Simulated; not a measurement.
**Al₂H₂ (singlet): correlated methods under varied settings**

Aim: run Al₂H₂ (singlet) at one geometry under a spread of methods and options, and see what each costs and gives.

Program: an electronic-structure code, Gaussian basis. Level of theory: the settings change from run to run. These are calculated values, not measurements.

9 further runs of the same task are left out: 2 that didn't finish, 7 set aside as unsound or not needed.

### Step 1. The geometry

The geometry is a PBE0/def2-TZVP stationary point (not a proven minimum).

4 atoms, charge 0, spin multiplicity 1.

Atoms are counted from 1 here; the program's logs count them from 0.

Bond lengths: Al1–Al2 2.634 Å, Al1–H3 1.617 Å, Al1–H4 1.823 Å, Al2–H4 1.894 Å. Angles: Al2–Al1–H3 148.7°, Al2–Al1–H4 46.0°, H3–Al1–H4 102.7°, Al1–Al2–H4 43.8°, Al1–H4–Al2 90.2°.

### Step 2. BCCD(T) on RHF/6-31++G**

Contents of in.yaml:

```yaml
crystal:
  periodic: [false, false, false]
  atoms:
    - {symbol: Al, position_ang: [0.000000, 0.092491, 1.264725]}
    - {symbol: Al, position_ang: [0.000000, -0.019298, -1.366900]}
    - {symbol: H, position_ang: [0.000000, -0.688202, 2.680370]}
    - {symbol: H, position_ang: [0.000000, -1.271083, 0.054761]}
basis:
  gaussian: {orbitals: "6-31++G**"}
magnetization: {spin_polarized: false}
correlation: {method: bccd_t, electrons: outside_noble_gas}
scf: {lower_state_search: full}
output: {forces: true}
```

The run is started by

```
$ dft run in.yaml --threads 1 --pin off --events-out ev --progress --plain --max-ram 2393MiB
```

Output, shortened:

```text
Functional definition: HF
  name "HF"
  cite "Fock, Z. Phys. 61, 126 (1930) doi:10.1007/BF01340294"
  parent pbe
[...]
474 factors; integrals over basis functions are off by at most 1.1e-3 eV
[...]
mean field -13194.70051775 eV, -484.8963003382 hartree, gradient 1.9e-6 eV, S^2 0.000000; 0 other end points of the search recorded, 0 dependent functions left out; unrestricted orbitals would lower it
10 core orbitals not correlated: weight in the atoms' cores, before any rotation towards them, 1.000 or more for the frozen orbitals, at most 0.000 for the correlated occupied ones
reference -13194.70051775 eV, -484.8963003382 hartree; 4, 4 occupied and 44, 44 virtual orbitals, 474 factors
second order -3.04467735 eV of doubles, -0.00000000 eV of singles
cycle   1  -3.67307283 eV  change   -6.3e-1 eV  update   8.5e-2
[...]
cycle  13  -3.97703461 eV  change   -1.7e-6 eV  update   1.2e-6
perturbative correction -0.13449943 eV, -0.0049427628 hartree
[...]
Total energy: -13198.81205179 eV, -485.0473964270 hartree
Atom 0 at     0.000000     0.092491     1.264725 Å, force    -0.000000    -0.056120     0.097923 eV/Å
Atom 1 at     0.000000    -0.019298    -1.366900 Å, force     0.000000    -0.110185     0.051089 eV/Å
Atom 2 at     0.000000    -0.688202     2.680370 Å, force     0.000000     0.020560    -0.093929 eV/Å
Atom 3 at     0.000000    -1.271083     0.054761 Å, force    -0.000000     0.145745    -0.055082 eV/Å
Dipole moment:    -0.000000     0.052910    -0.040150 e Å
```

Wall time 2.2 s (1 thread of Arm Neoverse V1, shared host).

From the report: correlation -4.1115 eV; largest double amplitude 0.08.

### Step 3. CCSDT(Q) on UHF/6-31G

Contents of in.yaml:

```yaml
crystal:
  periodic: [false, false, false]
  atoms:
    - {symbol: Al, position_ang: [0.000000, 0.092491, 1.264725]}
    - {symbol: Al, position_ang: [0.000000, -0.019298, -1.366900]}
    - {symbol: H, position_ang: [0.000000, -0.688202, 2.680370]}
    - {symbol: H, position_ang: [0.000000, -1.271083, 0.054761]}
basis:
  gaussian: {orbitals: 6-31G}
magnetization: {spin_polarized: true, initial_magnetization: 0}
correlation: {method: ccsdt_q, electrons: outside_noble_gas}
scf: {lower_state_search: off}
```

Same command.

Output, shortened:

```text
Functional definition: HF
  name "HF"
  cite "Fock, Z. Phys. 61, 126 (1930) doi:10.1007/BF01340294"
  parent pbe
[...]
618 factors; integrals over basis functions are off by at most 1.7e-7 eV
[...]
mean field -13193.84768967 eV, -484.8649594843 hartree, gradient 2.6e-6 eV, S^2 0.000000; 0 other end points of the search recorded, 0 dependent functions left out
10 core orbitals not correlated: weight in the atoms' cores, before any rotation towards them, 1.000 or more for the frozen orbitals, at most 0.000 for the correlated occupied ones
reference -13193.84768967 eV, -484.8649594843 hartree; 4, 4 occupied and 16, 16 virtual orbitals, 618 factors
second order -1.83729058 eV of doubles, -0.00000000 eV of singles
cycle   1  -2.33962886 eV  change   -5.0e-1 eV  update   8.8e-2
[...]
cycle  16  -2.73635281 eV  change    8.6e-7 eV  update   6.6e-7
perturbative correction -0.00501104 eV, -0.0001841525 hartree
Total energy: -13196.58905353 eV, -484.9657027478 hartree
Checks for a lower state left out: stability, starts, cluster_reference, orbital_swaps, neighbouring_geometries, increment
```

Wall time 2 s (1 thread of Arm Neoverse V1, shared host).

From the report: ⟨S²⟩ of the determinant 0.000 (pure singlet: 0.00); correlation -2.7414 eV; T1 0.020; largest double amplitude 0.11.

### Step 4. HF/6-31++G**

in.yaml, as its differences from that of step 3:

```diff
@@ -8,5 +8,5 @@
 basis:
-  gaussian: {orbitals: 6-31G}
+  gaussian: {orbitals: "6-31++G**", point_charges: [{charge: -1.00, position_ang: [3.107, 0.924, 0.691]}]}
 magnetization: {spin_polarized: true, initial_magnetization: 0}
-correlation: {method: ccsdt_q, electrons: outside_noble_gas}
-scf: {lower_state_search: off}
+hamiltonian: {xc: hf}
+output: {orbitals: {seedname: orbitals}}
```

Launched as before.

Output, shortened:

```text
Functional definition: HF
  name "HF"
  cite "Fock, Z. Phys. 61, 126 (1930) doi:10.1007/BF01340294"
  parent pbe
[...]
474 factors; integrals over basis functions are off by at most 1.1e-3 eV
[...]
mean field -13195.65710063 eV, -484.9314541104 hartree, gradient 1.0e-5 eV, S^2 0.153426; 2 other end points of the search recorded, 0 dependent functions left out
reference -13195.65710063 eV, -484.9314541104 hartree; 14, 14 occupied and 44, 44 virtual orbitals, 474 factors
Total energy: -13195.65710063 eV, -484.9314541104 hartree
```

It took 2.1 s on 1 thread of Arm Neoverse V1, shared host.

From the report: ⟨S²⟩ of the determinant 0.153 (pure singlet: 0.00).

### Step 5. CCSD(T) on UHF/def2-SVP

in.yaml, as its differences from that of step 4:

```diff
@@ -8,5 +8,6 @@
 basis:
-  gaussian: {orbitals: "6-31++G**", point_charges: [{charge: -1.00, position_ang: [3.107, 0.924, 0.691]}]}
+  gaussian: {orbitals: def2-SVP}
 magnetization: {spin_polarized: true, initial_magnetization: 0}
-hamiltonian: {xc: hf}
-output: {orbitals: {seedname: orbitals}}
+correlation: {method: ccsd_t, electrons: outside_noble_gas}
+accuracy: high
+output: {forces: true}
```

Launched as before.

Output, shortened:

```text
Functional definition: HF
  name "HF"
  cite "Fock, Z. Phys. 61, 126 (1930) doi:10.1007/BF01340294"
  parent pbe
[...]
872 factors; integrals over basis functions are off by at most 3.5e-9 eV
[...]
mean field -13191.15096480 eV, -484.7658566730 hartree, gradient 3.1e-8 eV, S^2 0.459859; 12 other end points of the search recorded, 0 dependent functions left out
determinant -13191.15096480 eV, -484.7658566730 hartree, with singles and doubles -13195.12125285 eV, -484.9117620679 hartree
determinant -13190.14899431 eV, -484.7290349366 hartree, with singles and doubles -13193.90479655 eV, -484.8670581233 hartree
determinant -13188.63066873 eV, -484.6732375010 hartree, with singles and doubles -13192.62244876 eV, -484.8199327113 hartree
determinant -13187.95380710 eV, -484.6483632948 hartree, with singles and doubles -13192.17551356 eV, -484.8035081457 hartree
[...]
10 core orbitals not correlated: weight in the atoms' cores, before any rotation towards them, 1.000 or more for the frozen orbitals, at most 0.000 for the correlated occupied ones
reference -13191.08616474 eV, -484.7634753150 hartree; 4, 4 occupied and 32, 32 virtual orbitals, 872 factors
second order -3.09527042 eV of doubles, -0.00000000 eV of singles
cycle   1  -4.07195130 eV  change    3.6e-6 eV  update   3.9e-6
[...]
cycle  14  -4.07194849 eV  change  -2.5e-10 eV  update  6.7e-10
perturbative correction -0.12840557 eV, -0.0047188177 hartree
[...]
Total energy: -13195.28651881 eV, -484.9178354797 hartree
Atom 0 at     0.000000     0.092491     1.264725 Å, force    -0.000000    -0.115146     0.070060 eV/Å
Atom 1 at     0.000000    -0.019298    -1.366900 Å, force    -0.000000    -0.108432     0.100280 eV/Å
Atom 2 at     0.000000    -0.688202     2.680370 Å, force     0.000000     0.052958    -0.115261 eV/Å
Atom 3 at     0.000000    -1.271083     0.054761 Å, force     0.000000     0.170621    -0.055079 eV/Å
Dipole moment:     0.000000     0.014752     0.001819 e Å
```

It took 9.5 s on 1 thread of Arm Neoverse V1, shared host.

From the report: ⟨S²⟩ of the determinant 0.000 (pure singlet: 0.00); correlation -4.2004 eV; T1 0.018; largest double amplitude 0.11.

### Step 6. CISD/cc-pVTZ-DK

Contents of in.yaml:

```yaml
crystal:
  periodic: [false, false, false]
  atoms:
    - {symbol: Al, position_ang: [0.000000, 0.092491, 1.264725]}
    - {symbol: Al, position_ang: [0.000000, -0.019298, -1.366900]}
    - {symbol: H, position_ang: [0.000000, -0.688202, 2.680370]}
    - {symbol: H, position_ang: [0.000000, -1.271083, 0.054761]}
basis:
  gaussian: {orbitals: cc-pVTZ-DK, fitting: {mean_field: def2-universal-jkfit}}
correlation: {active_space: {ras: {orbitals: [4, 0, 82], electrons: 8, max_holes: 2, max_particles: 2}, fixed_orbitals: true}}
```

Launched as before.

Output:

```text
Functional definition: HF
  name "HF"
  cite "Fock, Z. Phys. 61, 126 (1930) doi:10.1007/BF01340294"
  parent pbe
  exchange = exact_x
  correlation = 0
292 factors; integrals over basis functions are off by at most 1.2e0 eV
mean field evaluation 1: about -13218.8932 eV, gradient 9.2e0 eV
mean field evaluation 2: about -13219.5210 eV, gradient 3.0e0 eV
mean field evaluation 4: about -13219.6129 eV, gradient 2.5e-1 eV
mean field -13219.61401494 eV, -485.8118544729 hartree, gradient 2.2e-6 eV, S^2 0.000000; 0 other end points of the search recorded, 0 dependent functions left out
reference -13219.61401494 eV, -485.8118544729 hartree; 14, 14 occupied and 82, 82 virtual orbitals, 292 factors
state -13224.00608355 eV, -485.9732600173 hartree
Total energy: -13224.00608355 eV, -485.9732600173 hartree
Relativity: scalar
```

It took 3.9 s on 1 thread of Arm Neoverse V1, shared host; peak memory 0.37 GiB.

From the report: 81,341 determinants.

### Step 7. The runs in one table

Where basis and cores are those of an earlier FCI/6-31G run (-13196.5910 eV), and the state is the same kind, the miss against it is given.

| level | correlated | functions | energy (eV) | from FCI (meV) | time |
| --- | --- | --- | --- | --- | --- |
| BCCD(T) on RHF/6-31++G** | outside noble gas | 58 | -13198.8121 |  | 2.2 s |
| CCSDT(Q) on UHF/6-31G | outside noble gas | 30 | -13196.5891 | 1.9 | 2 s |
| HF/6-31++G** (beside a point charge) |  | 58 | -13195.6571 |  | 2.1 s |
| CCSD(T) on UHF/def2-SVP | outside noble gas | 46 | -13195.2865 |  | 9.5 s |
| CISD/cc-pVTZ-DK | valence | 96 | -13224.0061 |  | 3.9 s |

### Step 8. Summary of results

```
quantity                           value
    runs                               5
quickest      CCSDT(Q) on UHF/6-31G, 2 s
 slowest  CCSD(T) on UHF/def2-SVP, 9.5 s
```

Total energies in different bases, with other cores or another treatment of relativity can't be set against each other. CCSD(T) on UHF/def2-SVP took 5 times as long as CCSDT(Q) on UHF/6-31G; the jobs differ in more than the method.
